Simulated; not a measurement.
With plane-wave PAW r²SCAN, Ta in the bcc (W type) structure (Im-3m) relaxes to a = 3.305 Å.

Electronic character: metallic (no gap).

Measured, for comparison: a (Å) 3.299 [static lattice; 0 K; as given in Daniel Mejia-Rodriguez, S. B. Trickey, Physical review. B. (2018), arXiv:1807.09216] against 3.305. The calculation is for a static lattice.

The cell was relaxed with r²SCAN under the symmetry of its start. No spin polarisation was allowed. Spin–orbit coupling is left out wherever it is not named.

Potentials: the later of the program's two PAW sets.
